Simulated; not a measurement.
# BSiN+ (doublet): correlated methods under varied settings

What do other methods and options give for BSiN+ (doublet) at this geometry, and how long do they take?

Program: an electronic-structure code, Gaussian basis. Level of theory: the settings change from run to run. These are calculated values, not measurements.

13 further runs of the same task are left out: 1 for a known fault of the program, 4 that didn't finish, 8 set aside as unsound or not needed.

**1. The system**

The geometry is a PBE0/def2-TZVP stationary point (not a proven minimum) of the parent state, kept for this charge and spin.

3 atoms, charge 1, spin multiplicity 2.

Atoms are counted from 1 here; the program's logs count them from 0.

Bond lengths: B1–Si2 2.078 Å, B1–N3 1.314 Å, Si2–N3 1.664 Å. Angles: Si2–B1–N3 53.1°, B1–Si2–N3 39.2°, B1–N3–Si2 87.7°.

**2. CASSCF(3,2)/cc-pVDZ**

The input, in.yaml:

```yaml
crystal:
  periodic: [false, false, false]
  atoms:
    - {symbol: B, position_ang: [0.000000, 0.623020, 1.187620]}
    - {symbol: Si, position_ang: [0.000000, 0.060547, -0.812768]}
    - {symbol: N, position_ang: [0.000000, -0.602279, 0.713061]}
basis:
  gaussian: {orbitals: cc-pVDZ}
total_charge: 1
magnetization: {spin_polarized: false, initial_magnetization: 1}
correlation: {active_space: {window: {electrons: 3, orbitals: 2}}}
```

On the command line:

```console
dft run in.yaml --threads 1 --pin off --events-out ev --progress --plain --max-ram 2393MiB
```

Standard output:

```text
Functional definition: HF
  name "HF"
  cite "Fock, Z. Phys. 61, 126 (1930) doi:10.1007/BF01340294"
  parent pbe
  exchange = exact_x
  correlation = 0
454 factors; integrals over basis functions are off by at most 8.1e-4 eV
mean field evaluation 1: about -9994.2186 eV, gradient 6.5e1 eV
mean field evaluation 2: about -9994.3829 eV, gradient 6.4e1 eV
mean field evaluation 4: about -10004.9894 eV, gradient 9.2e0 eV
mean field evaluation 8: about -10005.6777 eV, gradient 1.4e0 eV
mean field evaluation 16: about -10005.7033 eV, gradient 2.1e-6 eV
mean field evaluation 32: about -10002.5073 eV, gradient 4.5e-1 eV
mean field evaluation 64: about -9993.9628 eV, gradient 1.6e1 eV
mean field -10005.70332733 eV, -367.7028151701 hartree, gradient 2.1e-6 eV, S^2 0.750000; 4 other end points of the search recorded, 0 dependent functions left out
reference -10005.70332733 eV, -367.7028151701 hartree; 13, 12 occupied and 33, 34 virtual orbitals, 454 factors
state -10005.70332733 eV, -367.7028151701 hartree
Total energy: -10005.70332733 eV, -367.7028151701 hartree
```

It took 1.3 s on 1 thread of Arm Neoverse V2, shared host.

From the report: 2 determinants; active occupations 2.00, 1.00. With so small a space the active step adds no correlation: the energy is the mean field's.

**3. CCSDT(Q)/B on UHF/6-31G**

The input, in.yaml:

```yaml
crystal:
  periodic: [false, false, false]
  atoms:
    - {symbol: B, position_ang: [0.000000, 0.623020, 1.187620]}
    - {symbol: Si, position_ang: [0.000000, 0.060547, -0.812768]}
    - {symbol: N, position_ang: [0.000000, -0.602279, 0.713061]}
basis:
  gaussian: {orbitals: 6-31G}
total_charge: 1
magnetization: {spin_polarized: true, initial_magnetization: 1}
correlation: {method: ccsdt_q_b, electrons: outside_noble_gas}
```

The command is unchanged.

Standard output (excerpt; [...] marks lines left out):

```text
Functional definition: HF
  name "HF"
  cite "Fock, Z. Phys. 61, 126 (1930) doi:10.1007/BF01340294"
  parent pbe
[...]
691 factors; integrals over basis functions are off by at most 9.7e-8 eV
[...]
mean field -10002.63117876 eV, -367.5899157926 hartree, gradient 7.0e-6 eV, S^2 0.952905; 9 other end points of the search recorded, 0 dependent functions left out
determinant -10002.63117876 eV, -367.5899157926 hartree, with singles and doubles -10008.36173860 eV, -367.8005099823 hartree
determinant -9999.73062830 eV, -367.4833225291 hartree, with singles and doubles -10005.35969967 eV, -367.6901870864 hartree
determinant -9999.48571355 eV, -367.4743220781 hartree, with singles and doubles -10005.00354798 eV, -367.6770987532 hartree
determinant -9999.43021843 eV, -367.4722826702 hartree, with singles and doubles -10004.39970618 eV, -367.6549079766 hartree
determinant -9999.30964584 eV, -367.4678517090 hartree, with singles and doubles -10004.48964507 eV, -367.6582131697 hartree
7 core orbitals not correlated: weight in the atoms' cores, before any rotation towards them, 1.000 or more for the frozen orbitals, at most 0.000 for the correlated occupied ones
reference -10002.63117876 eV, -367.5899157926 hartree; 6, 5 occupied and 18, 19 virtual orbitals, 691 factors
second order -5.33611837 eV of doubles, -0.00000000 eV of singles
cycle   1  -5.13015377 eV  change    2.1e-1 eV  update   1.3e-1
[...]
cycle  26  -6.06449423 eV  change   -4.2e-7 eV  update   4.7e-7
perturbative correction -0.03462312 eV, -0.0012723762 hartree
Total energy: -10008.73029611 eV, -367.8140542210 hartree
```

Wall time 7 s (1 thread of Arm Neoverse V2, shared host).

From the report: ⟨S²⟩ of the determinant 0.953 (pure doublet: 0.75); correlation -6.0991 eV; T1 0.054; largest double amplitude 0.08.

**4. BCCD/6-31G**

Changes to in.yaml since step 3:

```diff
@@ -10,2 +10,4 @@
 magnetization: {spin_polarized: true, initial_magnetization: 1}
-correlation: {method: ccsdt_q_b, electrons: outside_noble_gas}
+hamiltonian: {xc: {name: PBE0}}
+correlation: {method: bccd, electrons: all}
+scf: {omitted_lower_state_checks: [cluster_reference]}
```

Same command.

Standard output (excerpt; [...] marks lines left out):

```text
Functional definition: PBE0
  name "PBE0"
  cite "Adamo & Barone, J. Chem. Phys. 110, 6158 (1999) doi:10.1063/1.478522"
  cite "Perdew, Burke & Ernzerhof, Phys. Rev. Lett. 77, 3865 (1996) doi:10.1103/PhysRevLett.77.3865"
  parent pbe
[...]
398 factors; integrals over basis functions are off by at most 1.1e-4 eV
[...]
mean field -10023.78588281 eV, -368.3673368273 hartree, gradient 1.7e-6 eV, S^2 0.768163; 0 other end points of the search recorded, 0 dependent functions left out
reference -10002.21591866 eV, -367.5746552653 hartree; 13, 12 occupied and 18, 19 virtual orbitals, 398 factors
second order -6.26805968 eV of doubles, -0.30287333 eV of singles
cycle   1  -5.73394305 eV  change    8.2e-1 eV  update   1.4e-1
[...]
cycle  13  -6.27025481 eV  change    1.1e-6 eV  update   2.9e-5
Total energy: -10008.48617347 eV, -367.8050828796 hartree
Checks for a lower state left out: cluster_reference
```

Wall time 1.8 s (1 thread of Arm Neoverse V2, shared host).

From the report: ⟨S²⟩ of the determinant 0.768 (pure doublet: 0.75); correlation -6.2703 eV; largest double amplitude 0.08.

**5. CCSD(T) on ROHF/cc-pVDZ**

The input, in.yaml:

```yaml
crystal:
  periodic: [false, false, false]
  atoms:
    - {symbol: B, position_ang: [0.000000, 0.623020, 1.187620]}
    - {symbol: Si, position_ang: [0.000000, 0.060547, -0.812768]}
    - {symbol: N, position_ang: [0.000000, -0.602279, 0.713061]}
basis:
  gaussian: {orbitals: cc-pVDZ}
total_charge: 1
magnetization: {spin_polarized: false, initial_magnetization: 1}
correlation: {method: ccsd_t, electrons: valence}
accuracy: high
scf: {lower_state_search: off}
```

The command is unchanged.

Standard output (excerpt; [...] marks lines left out):

```text
Functional definition: HF
  name "HF"
  cite "Fock, Z. Phys. 61, 126 (1930) doi:10.1007/BF01340294"
  parent pbe
[...]
1001 factors; integrals over basis functions are off by at most 3.1e-9 eV
[...]
mean field -10005.70340757 eV, -367.7028181187 hartree, gradient 2.8e-8 eV, S^2 0.750000; 0 other end points of the search recorded, 0 dependent functions left out
7 core orbitals not correlated: weight in the atoms' cores, before any rotation towards them, 1.000 or more for the frozen orbitals, at most 0.000 for the correlated occupied ones
reference -10005.70340757 eV, -367.7028181187 hartree; 6, 5 occupied and 33, 34 virtual orbitals, 1001 factors
second order -7.56748639 eV of doubles, -0.03081444 eV of singles
cycle   1  -7.57559919 eV  change    2.4e-2 eV  update   1.1e-1
[...]
cycle  29  -8.06123390 eV  change   1.2e-10 eV  update  8.2e-10
perturbative correction -0.40911821 eV, -0.0150348168 hartree
Total energy: -10014.17375967 eV, -368.0140978171 hartree
Checks for a lower state left out: stability, starts, cluster_reference, orbital_swaps, neighbouring_geometries, increment
```

It took 2 s on 1 thread of Arm Neoverse V2, shared host.

From the report: correlation -8.4704 eV; T1 0.032; largest double amplitude 0.08.

**6. The runs in one table**

Where basis and cores are those of an earlier RCCSDT(Q)/cc-pVDZ run (-10014.2379 eV), and the state is the same kind, the miss against it is given.

```csv
level,correlated,functions,energy (eV),from RCCSDT(Q) (meV),time
"CASSCF(3,2)/cc-pVDZ",,46,-10005.7033,8534.5,1.3 s
CCSDT(Q)/B on UHF/6-31G,outside noble gas,31,-10008.7303,,7 s
BCCD/6-31G (on PBE0 orbitals),all,31,-10008.4862,,1.8 s
CCSD(T) on ROHF/cc-pVDZ,valence,46,-10014.1738,64.1,2 s
```

**7. Results**

| quantity | value |
| --- | --- |
| runs | 4 |
| quickest | CASSCF(3,2)/cc-pVDZ, 1.3 s |
| slowest | CCSDT(Q)/B on UHF/6-31G, 7 s |

Total energies in different bases, with other cores or another treatment of relativity can't be set against each other. CCSDT(Q)/B on UHF/6-31G took 5 times as long as CASSCF(3,2)/cc-pVDZ; the jobs differ in more than the method. Hartree-Fock, CASSCF and CASCI lack dynamic correlation by design.
